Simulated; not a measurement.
**1,4-dioxane (C4H8O2): one molecule under many settings**

How do the results and run time of 1,4-dioxane (C4H8O2) respond when the settings are drawn wide?

Method: the settings change from run to run; program: unnamed code, Gaussian basis.

**1. The molecule**

The geometry comes from an earlier relaxation with PBE0-D4 in a triple-zeta def2 set; it is a stationary point, not always the lowest conformer.

SMILES `C1COCCO1`, 14 atoms, charge 0, spin multiplicity 1.

Atoms are counted from 1 here; the program's logs count them from 0.

Bond lengths: C1–C2 1.509 Å, C1–O6 1.415 Å, C1–H7 1.099 Å, C1–H8 1.093 Å, C2–O3 1.415 Å, C2–H9 1.099 Å, C2–H10 1.093 Å, O3–C4 1.415 Å, C4–C5 1.509 Å, C4–H11 1.093 Å, C4–H12 1.099 Å, C5–O6 1.415 Å, C5–H13 1.099 Å, C5–H14 1.093 Å. Angles: C2–C1–O6 111.8°, C2–C1–H7 109.6°, C2–C1–H8 110.1°, O6–C1–H7 110.1°, O6–C1–H8 107.4°, H7–C1–H8 107.8°, C1–C2–O3 111.8°, C1–C2–H9 109.6°, C1–C2–H10 110.1°, O3–C2–H9 110.1°, O3–C2–H10 107.3°, H9–C2–H10 107.8°, C2–O3–C4 113.2°, O3–C4–C5 111.8°, O3–C4–H11 107.4°, O3–C4–H12 110.1°, C5–C4–H11 110.1°, C5–C4–H12 109.6° and more.

Geometry (Å):

```csv
atom,x (Å),y (Å),z (Å)
C1,-0.7561,0.4276,1.0447
C2,0.7444,0.2743,1.1020
O3,1.1979,-0.7692,0.2603
C4,0.3603,-0.9865,-0.8596
C5,-0.3524,0.2763,-1.2789
O6,-1.1999,0.7649,-0.2562
H7,-1.2345,-0.5040,1.3783
H8,-1.0777,1.2278,1.7166
H9,1.2226,1.2229,0.8202
H10,1.0584,0.0312,2.1206
H11,0.9927,-1.3490,-1.6743
H12,-0.3783,-1.7686,-0.6339
H13,0.3864,1.0413,-1.5561
H14,-0.9770,0.0818,-2.1548
```

**2. PBEsol/pcseg-2**

This run has the search for lower states set to off.

Input file in.yaml:

```yaml
crystal:
  periodic: [false, false, false]
  atoms:
    - {symbol: C, position_ang: [-0.756084, 0.427606, 1.044716]}
    - {symbol: C, position_ang: [0.744420, 0.274273, 1.102028]}
    - {symbol: O, position_ang: [1.197861, -0.769242, 0.260318]}
    - {symbol: C, position_ang: [0.360263, -0.986522, -0.859601]}
    - {symbol: C, position_ang: [-0.352357, 0.276275, -1.278918]}
    - {symbol: O, position_ang: [-1.199871, 0.764858, -0.256187]}
    - {symbol: H, position_ang: [-1.234511, -0.503957, 1.378265]}
    - {symbol: H, position_ang: [-1.077663, 1.227828, 1.716556]}
    - {symbol: H, position_ang: [1.222625, 1.222872, 0.820177]}
    - {symbol: H, position_ang: [1.058369, 0.031235, 2.120605]}
    - {symbol: H, position_ang: [0.992733, -1.348960, -1.674313]}
    - {symbol: H, position_ang: [-0.378276, -1.768575, -0.633943]}
    - {symbol: H, position_ang: [0.386409, 1.041350, -1.556145]}
    - {symbol: H, position_ang: [-0.977019, 0.081759, -2.154756]}
basis:
  gaussian: {orbitals: pcseg-2}
hamiltonian: {xc: {name: PBEsol}}
scf: {lower_state_search: off}
output: {forces: true}
```

Run with:

```sh
> dft run in.yaml --threads 2 --pin off --events-out ev --progress --plain --max-ram 22528MiB --backend cuda --devices 0, --max-vram 18GiB
```

Standard output (excerpt; [...] marks lines left out):

```text
Functional definition: PBEsol
  name "PBEsol"
  cite "Perdew et al., Phys. Rev. Lett. 100, 136406 (2008) doi:10.1103/PhysRevLett.100.136406"
  cite "Perdew, Burke & Ernzerhof, Phys. Rev. Lett. 77, 3865 (1996) doi:10.1103/PhysRevLett.77.3865"
  parent pbesol
[...]
1364 factors; their error is unknown
[...]
mean field -8332.77752768 eV, -306.2239259826 hartree, gradient 4.7e-6 eV, S^2 0.000000; 0 other end points of the search recorded, 0 dependent functions left out
[...]
reference -8332.77758100 eV, -306.2239279424 hartree; 24, 24 occupied and 268, 268 virtual orbitals, 1364 factors
Total energy: -8332.77758100 eV, -306.2239279424 hartree
Atom 0 at    -0.756084     0.427606     1.044716 Å, force     0.247846    -0.011948    -0.095956 eV/Å
Atom 1 at     0.744420     0.274273     1.102028 Å, force    -0.247050    -0.048109    -0.086278 eV/Å
Atom 2 at     1.197861    -0.769242     0.260318 Å, force     0.295669    -0.189178     0.063914 eV/Å
Atom 3 at     0.360263    -0.986522    -0.859601 Å, force    -0.075817     0.254496     0.016504 eV/Å
Atom 4 at    -0.352357     0.276275    -1.278918 Å, force     0.074975    -0.194703     0.165158 eV/Å
Atom 5 at    -1.199871     0.764858    -0.256187 Å, force    -0.295697     0.189316    -0.063467 eV/Å
Atom 6 at    -1.234511    -0.503957     1.378265 Å, force    -0.145774    -0.304396     0.129508 eV/Å
Atom 7 at    -1.077663     1.227828     1.716556 Å, force    -0.110528     0.238869     0.214308 eV/Å
Atom 8 at     1.222625     1.222872     0.820177 Å, force     0.145537     0.322133    -0.075683 eV/Å
Atom 9 at     1.058369     0.031235     2.120605 Å, force     0.108125    -0.064332     0.315257 eV/Å
Atom 10 at     0.992733    -1.348960    -1.674313 Å, force     0.190320    -0.126508    -0.250960 eV/Å
Atom 11 at    -0.378276    -1.768575    -0.633943 Å, force    -0.251077    -0.254497     0.052909 eV/Å
Atom 12 at     0.386409     1.041350    -1.556145 Å, force     0.251334     0.236813    -0.106641 eV/Å
Atom 13 at    -0.977019     0.081759    -2.154756 Å, force    -0.187864    -0.047956    -0.278571 eV/Å
Dipole moment:     0.000048     0.000075     0.000001 e Å
Checks for a lower state left out: stability, starts, cluster_reference, orbital_swaps, neighbouring_geometries, increment
```

Wall time 2.1 s (1 × H100 (card shared with other runs) with 2 threads of AMD EPYC 7R13, shared host); peak host memory 0.85 GiB.

Largest force 0.361 eV/Å, dipole 0.00 D.

**3. wB97X-V/aug-cc-pVTZ**

This run has multiplicity 3, atoms shaken by 0.03 Å, high accuracy.

Input file in.yaml:

```yaml
crystal:
  periodic: [false, false, false]
  atoms:
    - {symbol: C, position_ang: [-0.745839, 0.443000, 1.001021]}
    - {symbol: C, position_ang: [0.737513, 0.278686, 1.138265]}
    - {symbol: O, position_ang: [1.188266, -0.792448, 0.276627]}
    - {symbol: C, position_ang: [0.369486, -0.965188, -0.867164]}
    - {symbol: C, position_ang: [-0.374811, 0.310435, -1.288411]}
    - {symbol: O, position_ang: [-1.205629, 0.719236, -0.249872]}
    - {symbol: H, position_ang: [-1.237428, -0.474440, 1.306894]}
    - {symbol: H, position_ang: [-1.113478, 1.281653, 1.738535]}
    - {symbol: H, position_ang: [1.182512, 1.204173, 0.785030]}
    - {symbol: H, position_ang: [1.015748, 0.012060, 2.156731]}
    - {symbol: H, position_ang: [0.978218, -1.327771, -1.640180]}
    - {symbol: H, position_ang: [-0.376973, -1.745118, -0.600783]}
    - {symbol: H, position_ang: [0.360880, 1.021063, -1.539431]}
    - {symbol: H, position_ang: [-0.963170, 0.106960, -2.133233]}
basis:
  gaussian: {orbitals: aug-cc-pVTZ}
magnetization: {spin_polarized: true, initial_magnetization: 2}
hamiltonian: {xc: {name: wB97X-V}}
accuracy: high
output: {forces: true}
```

Same command.

Standard output (excerpt; [...] marks lines left out):

```text
Functional definition: wB97X-V
  name "wB97X-V"
  cite "Mardirossian & Head-Gordon, Phys. Chem. Chem. Phys. 16, 9904 (2014) doi:10.1039/C3CP54374A"
  cite "Becke, J. Chem. Phys. 107, 8554 (1997) doi:10.1063/1.475007"
  cite "Vydrov & Van Voorhis, J. Chem. Phys. 133, 244103 (2010) doi:10.1063/1.3521275"
[...]
      + integral(e_c_pw_opposite_spin*poly(b97_u_opposite, cos0, cos1)) + vv10(b, c)
6948 factors; integrals over basis functions are off by at most 3.4e-9 eV
793 factors; integrals over basis functions are off by at most 2.7e-9 eV
[...]
mean field -8365.15492332 eV, -307.4137733264 hartree, gradient 2.9e-8 eV, S^2 2.005136; 6 other end points of the search recorded, 0 dependent functions left out
[...]
reference -8365.15492361 eV, -307.4137733369 hartree; 25, 23 occupied and 435, 437 virtual orbitals, 6948 factors
Total energy: -8365.15492361 eV, -307.4137733369 hartree
[...]
Atom 4 at    -0.374811     0.310435    -1.288411 Å, force    -0.457895    -2.068254     1.388048 eV/Å
Atom 5 at    -1.205629     0.719236    -0.249872 Å, force    -0.255250     0.610757    -0.932018 eV/Å
Atom 6 at    -1.237428    -0.474440     1.306894 Å, force    -0.520808    -0.852821     0.372009 eV/Å
Atom 7 at    -1.113478     1.281653     1.738535 Å, force     0.237054    -1.220561    -1.219622 eV/Å
Atom 8 at     1.182512     1.204173     0.785030 Å, force     0.454000     0.486869     0.043734 eV/Å
Atom 9 at     1.015748     0.012060     2.156731 Å, force     0.119607     0.159460     0.151212 eV/Å
Atom 10 at     0.978218    -1.327771    -1.640180 Å, force     0.975213    -0.500688    -1.285843 eV/Å
Atom 11 at    -0.376973    -1.745118    -0.600783 Å, force    -0.130413     0.350770    -0.207355 eV/Å
Atom 12 at     0.360880     1.021063    -1.539431 Å, force     1.179131     1.528124    -0.042136 eV/Å
Atom 13 at    -0.963170     0.106960    -2.133233 Å, force    -1.151599    -0.048021    -1.339470 eV/Å
Dipole moment:     0.267975    -0.326010    -0.376037 e Å
```

Run time: 2.6 min. Hardware: 1 × H100 (card shared with other runs) with 2 threads of AMD EPYC 7R13, shared host; peak host memory 2 GiB.

Largest force 3.497 eV/Å, dipole 2.71 D, ⟨S²⟩ 2.005.

**4. PBE0-DH/6-31++G****

This run has charge -1, multiplicity 2.

Input file in.yaml:

```yaml
crystal:
  periodic: [false, false, false]
  atoms:
    - {symbol: C, position_ang: [-0.756084, 0.427606, 1.044716]}
    - {symbol: C, position_ang: [0.744420, 0.274273, 1.102028]}
    - {symbol: O, position_ang: [1.197861, -0.769242, 0.260318]}
    - {symbol: C, position_ang: [0.360263, -0.986522, -0.859601]}
    - {symbol: C, position_ang: [-0.352357, 0.276275, -1.278918]}
    - {symbol: O, position_ang: [-1.199871, 0.764858, -0.256187]}
    - {symbol: H, position_ang: [-1.234511, -0.503957, 1.378265]}
    - {symbol: H, position_ang: [-1.077663, 1.227828, 1.716556]}
    - {symbol: H, position_ang: [1.222625, 1.222872, 0.820177]}
    - {symbol: H, position_ang: [1.058369, 0.031235, 2.120605]}
    - {symbol: H, position_ang: [0.992733, -1.348960, -1.674313]}
    - {symbol: H, position_ang: [-0.378276, -1.768575, -0.633943]}
    - {symbol: H, position_ang: [0.386409, 1.041350, -1.556145]}
    - {symbol: H, position_ang: [-0.977019, 0.081759, -2.154756]}
basis:
  gaussian: {orbitals: "6-31++G**"}
total_charge: -1
magnetization: {spin_polarized: true, initial_magnetization: 1}
hamiltonian: {xc: {name: PBE0-DH}}
```

Run with:

```sh
> dft run in.yaml --threads 2 --pin off --events-out ev --progress --plain --max-ram 22528MiB --backend cpu
```

Standard output (excerpt; [...] marks lines left out):

```text
Functional definition: PBE0-DH
  name "PBE0-DH"
  cite "Brémond & Adamo, J. Chem. Phys. 135, 024106 (2011) doi:10.1063/1.3604569"
  cite "Perdew, Burke & Ernzerhof, Phys. Rev. Lett. 77, 3865 (1996) doi:10.1103/PhysRevLett.77.3865"
[...]
1460 factors; integrals over basis functions are off by at most 1.3e-3 eV
[...]
mean field -8357.27946821 eV, -307.1243556893 hartree, gradient 6.3e-6 eV, S^2 0.750113; 10 other end points of the search recorded, 0 dependent functions left out
6 core orbitals not correlated: weight in the atoms' cores, before any rotation towards them, 1.000 or more for the frozen orbitals, at most 0.000 for the correlated occupied ones
reference -8357.27948840 eV, -307.1243564311 hartree; 19, 18 occupied and 137, 138 virtual orbitals, 1460 factors
second order -31.56635847 eV of doubles, -0.00000000 eV of singles
Total energy: -8361.22528321 eV, -307.2693617158 hartree
```

It took 40 s on 2 threads of AMD EPYC 7R13, shared host; peak memory 0.71 GiB.

⟨S²⟩ 0.750.

**5. B3LYP/def2-TZVPP**

Set apart from the defaults: charge +1, multiplicity 2, atoms shaken by 0.08 Å.

Input file in.yaml:

```yaml
crystal:
  periodic: [false, false, false]
  atoms:
    - {symbol: C, position_ang: [-0.777037, 0.303998, 1.094244]}
    - {symbol: C, position_ang: [0.709251, 0.236165, 1.077890]}
    - {symbol: O, position_ang: [1.223433, -0.669750, 0.309448]}
    - {symbol: C, position_ang: [0.372708, -0.995992, -0.744744]}
    - {symbol: C, position_ang: [-0.147252, 0.265864, -1.212145]}
    - {symbol: O, position_ang: [-1.171861, 0.906434, -0.180204]}
    - {symbol: H, position_ang: [-1.195879, -0.519150, 1.537142]}
    - {symbol: H, position_ang: [-1.167346, 1.342504, 1.712935]}
    - {symbol: H, position_ang: [1.159909, 1.166912, 0.798766]}
    - {symbol: H, position_ang: [1.146517, -0.038935, 2.186768]}
    - {symbol: H, position_ang: [1.056837, -1.242993, -1.717662]}
    - {symbol: H, position_ang: [-0.279457, -1.675382, -0.519213]}
    - {symbol: H, position_ang: [0.385286, 1.007067, -1.505044]}
    - {symbol: H, position_ang: [-0.972838, 0.024336, -2.056543]}
basis:
  gaussian: {orbitals: def2-TZVPP}
total_charge: 1
magnetization: {spin_polarized: true, initial_magnetization: 1}
hamiltonian: {xc: {name: B3LYP}}
output: {forces: true}
```

Run with:

```sh
> dft run in.yaml --threads 2 --pin off --events-out ev --progress --plain --max-ram 22528MiB --backend cuda --devices 0, --max-vram 18GiB
```

Standard output (excerpt; [...] marks lines left out):

```text
Functional definition: B3LYP
  name "B3LYP"
  cite "Stephens, Devlin, Chabalowski & Frisch, J. Phys. Chem. 98, 11623 (1994) doi:10.1021/j100096a001"
  cite "Becke, Phys. Rev. A 38, 3098 (1988) doi:10.1103/PhysRevA.38.3098"
  cite "Lee, Yang & Parr, Phys. Rev. B 37, 785 (1988) doi:10.1103/PhysRevB.37.785"
  cite "Vosko, Wilk & Nusair, Can. J. Phys. 58, 1200 (1980) doi:10.1139/p80-159"
[...]
1494 factors; their error is unknown
[...]
mean field -8362.43095132 eV, -307.3136692018 hartree, gradient 2.2e-5 eV, S^2 0.755498; 4 other end points of the search recorded, 0 dependent functions left out
[...]
reference -8362.43120256 eV, -307.3136784348 hartree; 24, 23 occupied and 274, 275 virtual orbitals, 1494 factors
Total energy: -8362.43120256 eV, -307.3136784348 hartree
Atom 0 at    -0.777037     0.303998     1.094244 Å, force    -0.323918     6.800066     1.334649 eV/Å
[...]
Atom 4 at    -0.147252     0.265864    -1.212145 Å, force    -9.318693    -3.242528    -0.305618 eV/Å
Atom 5 at    -1.171861     0.906434    -0.180204 Å, force     2.158206    -2.536877    -0.809715 eV/Å
Atom 6 at    -1.195879    -0.519150     1.537142 Å, force    -2.009290    -2.169958     0.159323 eV/Å
Atom 7 at    -1.167346     1.342504     1.712935 Å, force     1.191373    -3.083711    -0.644256 eV/Å
Atom 8 at     1.159909     1.166912     0.798766 Å, force     0.351231     1.219647     0.376770 eV/Å
Atom 9 at     1.146517    -0.038935     2.186768 Å, force    -1.171401     1.001291    -1.902431 eV/Å
Atom 10 at     1.056837    -1.242993    -1.717662 Å, force    -1.395757    -0.395642     2.390720 eV/Å
Atom 11 at    -0.279457    -1.675382    -0.519213 Å, force    -3.711932    -4.169281     1.061933 eV/Å
Atom 12 at     0.385286     1.007067    -1.505044 Å, force     3.888753     4.604219    -1.831355 eV/Å
Atom 13 at    -0.972838     0.024336    -2.056543 Å, force     1.803760     0.531806     1.414889 eV/Å
Dipole moment:    -0.080005    -0.057854    -0.045842 e Å
```

It took 14 s on 1 × H100 (card shared with other runs) with 2 threads of AMD EPYC 7R13, shared host; peak host memory 0.94 GiB.

Largest force 9.871 eV/Å, ⟨S²⟩ 0.755.

**6. SPW92/def2-SVPD**

Set apart from the defaults: multiplicity 3, high accuracy.

Input file in.yaml:

```yaml
crystal:
  periodic: [false, false, false]
  atoms:
    - {symbol: C, position_ang: [-0.756084, 0.427606, 1.044716]}
    - {symbol: C, position_ang: [0.744420, 0.274273, 1.102028]}
    - {symbol: O, position_ang: [1.197861, -0.769242, 0.260318]}
    - {symbol: C, position_ang: [0.360263, -0.986522, -0.859601]}
    - {symbol: C, position_ang: [-0.352357, 0.276275, -1.278918]}
    - {symbol: O, position_ang: [-1.199871, 0.764858, -0.256187]}
    - {symbol: H, position_ang: [-1.234511, -0.503957, 1.378265]}
    - {symbol: H, position_ang: [-1.077663, 1.227828, 1.716556]}
    - {symbol: H, position_ang: [1.222625, 1.222872, 0.820177]}
    - {symbol: H, position_ang: [1.058369, 0.031235, 2.120605]}
    - {symbol: H, position_ang: [0.992733, -1.348960, -1.674313]}
    - {symbol: H, position_ang: [-0.378276, -1.768575, -0.633943]}
    - {symbol: H, position_ang: [0.386409, 1.041350, -1.556145]}
    - {symbol: H, position_ang: [-0.977019, 0.081759, -2.154756]}
basis:
  gaussian: {orbitals: def2-SVPD}
magnetization: {spin_polarized: true, initial_magnetization: 2}
hamiltonian: {xc: {name: SPW92}}
accuracy: high
output: {forces: true}
```

Run with:

```sh
> dft run in.yaml --threads 2 --pin off --events-out ev --progress --plain --max-ram 22528MiB --backend cpu
```

Standard output (excerpt; [...] marks lines left out):

```text
Functional definition: SPW92
  name "SPW92"
  cite "Dirac, Proc. Camb. Phil. Soc. 26, 376 (1930) doi:10.1017/S0305004100016108"
  cite "Slater, Phys. Rev. 81, 385 (1951) doi:10.1103/PhysRev.81.385"
  cite "Perdew & Wang, Phys. Rev. B 45, 13244 (1992) doi:10.1103/PhysRevB.45.13244"
[...]
3865 factors; integrals over basis functions are off by at most 2.8e-9 eV
[...]
mean field -8291.18995421 eV, -304.6956108468 hartree, gradient 7.9e-8 eV, S^2 2.000882; 8 other end points of the search recorded, 0 dependent functions left out
[...]
reference -8291.18995763 eV, -304.6956109724 hartree; 25, 23 occupied and 165, 167 virtual orbitals, 3865 factors
Total energy: -8291.18995763 eV, -304.6956109724 hartree
Atom 0 at    -0.756084     0.427606     1.044716 Å, force     0.846972     1.478972    -1.627539 eV/Å
[...]
Atom 4 at    -0.352357     0.276275    -1.278918 Å, force    -1.465628    -1.083659     1.493443 eV/Å
Atom 5 at    -1.199871     0.764858    -0.256187 Å, force     0.614198    -0.392264     0.132660 eV/Å
Atom 6 at    -1.234511    -0.503957     1.378265 Å, force    -0.308316    -0.899065     0.090229 eV/Å
Atom 7 at    -1.077663     1.227828     1.716556 Å, force    -0.376735     0.722096     0.514581 eV/Å
Atom 8 at     1.222625     1.222872     0.820177 Å, force     0.310072     0.777401    -0.459685 eV/Å
Atom 9 at     1.058369     0.031235     2.120605 Å, force     0.370529    -0.273545     0.846244 eV/Å
Atom 10 at     0.992733    -1.348960    -1.674313 Å, force     0.629399    -0.366066    -0.630692 eV/Å
Atom 11 at    -0.378276    -1.768575    -0.633943 Å, force    -0.703346    -0.525395     0.374698 eV/Å
Atom 12 at     0.386409     1.041350    -1.556145 Å, force     0.701719     0.647317    -0.005044 eV/Å
Atom 13 at    -0.977019     0.081759    -2.154756 Å, force    -0.623072    -0.082283    -0.730049 eV/Å
Dipole moment:    -0.000040    -0.000069    -0.000020 e Å
```

It took 25 s on 2 threads of AMD EPYC 7R13, shared host; peak memory 1.3 GiB.

Largest force 2.357 eV/Å, dipole 0.00 D, ⟨S²⟩ 2.001.

**7. r2SCAN50/aug-cc-pVTZ**

This run has atoms shaken by 0.03 Å, the search for lower states set to off.

Input file in.yaml:

```yaml
crystal:
  periodic: [false, false, false]
  atoms:
    - {symbol: C, position_ang: [-0.709911, 0.388122, 1.067801]}
    - {symbol: C, position_ang: [0.750166, 0.311900, 1.142251]}
    - {symbol: O, position_ang: [1.191982, -0.775478, 0.234084]}
    - {symbol: C, position_ang: [0.335911, -0.940005, -0.878727]}
    - {symbol: C, position_ang: [-0.332987, 0.279105, -1.311106]}
    - {symbol: O, position_ang: [-1.210564, 0.741719, -0.265749]}
    - {symbol: H, position_ang: [-1.225981, -0.485350, 1.384776]}
    - {symbol: H, position_ang: [-1.072617, 1.229461, 1.713876]}
    - {symbol: H, position_ang: [1.225210, 1.233214, 0.786856]}
    - {symbol: H, position_ang: [1.042355, 0.061744, 2.117659]}
    - {symbol: H, position_ang: [0.983094, -1.320646, -1.721658]}
    - {symbol: H, position_ang: [-0.369860, -1.770363, -0.585488]}
    - {symbol: H, position_ang: [0.372876, 1.027363, -1.582784]}
    - {symbol: H, position_ang: [-1.040861, 0.047207, -2.185746]}
basis:
  gaussian: {orbitals: aug-cc-pVTZ}
hamiltonian: {xc: {name: r2SCAN50}}
scf: {lower_state_search: off}
output: {forces: true}
```

Run with:

```sh
> dft run in.yaml --threads 2 --pin off --events-out ev --progress --plain --max-ram 22528MiB --backend cuda --devices 0, --max-vram 18GiB
```

Standard output (excerpt; [...] marks lines left out):

```text
Functional definition: r2SCAN50
  name "r2SCAN50"
  cite "Bursch, Neugebauer, Ehlert & Grimme, J. Chem. Phys. 156, 134105 (2022) doi:10.1063/5.0086040"
  cite "Furness, Kaplan, Ning, Perdew & Sun, J. Phys. Chem. Lett. 11, 8208 (2020) doi:10.1021/acs.jpclett.0c02405"
  cite "Furness, Kaplan, Ning, Perdew & Sun, J. Phys. Chem. Lett. 11, 9248 (2020) doi:10.1021/acs.jpclett.0c03077"
  parent r2scan
[...]
1884 factors; their error is unknown
[...]
mean field -8367.78358814 eV, -307.5103749767 hartree, gradient 3.6e-6 eV, S^2 0.000000; 0 other end points of the search recorded, 0 dependent functions left out
[...]
reference -8367.78359909 eV, -307.5103753791 hartree; 24, 24 occupied and 436, 436 virtual orbitals, 1884 factors
Total energy: -8367.78359909 eV, -307.5103753791 hartree
Atom 0 at    -0.709911     0.388122     1.067801 Å, force    -2.092014     2.895175    -0.886803 eV/Å
[...]
Atom 6 at    -1.225981    -0.485350     1.384776 Å, force     0.000261    -0.812777     0.226855 eV/Å
Atom 7 at    -1.072617     1.229461     1.713876 Å, force     0.384127    -0.893625    -0.536157 eV/Å
Atom 8 at     1.225210     1.233214     0.786856 Å, force    -0.217707    -0.258511     0.412631 eV/Å
Atom 9 at     1.042355     0.061744     2.117659 Å, force     0.640400    -0.298702     1.027299 eV/Å
Atom 10 at     0.983094    -1.320646    -1.721658 Å, force    -0.787796     0.325814     1.024849 eV/Å
Atom 11 at    -0.369860    -1.770363    -0.585488 Å, force     0.415519     1.083551    -0.773436 eV/Å
Atom 12 at     0.372876     1.027363    -1.582784 Å, force     0.385820     0.626758    -0.234092 eV/Å
Atom 13 at    -1.040861     0.047207    -2.185746 Å, force     1.436305     0.469656     1.251833 eV/Å
Dipole moment:     0.026926     0.047503     0.069355 e Å
Checks for a lower state left out: stability, starts, cluster_reference, orbital_swaps, neighbouring_geometries, increment
```

Run time: 8 s. Hardware: 1 × H100 (card shared with other runs) with 2 threads of AMD EPYC 7R13, shared host; peak host memory 1.1 GiB.

Largest force 3.680 eV/Å, dipole 0.42 D.

(Continued in part 2 of 2.)
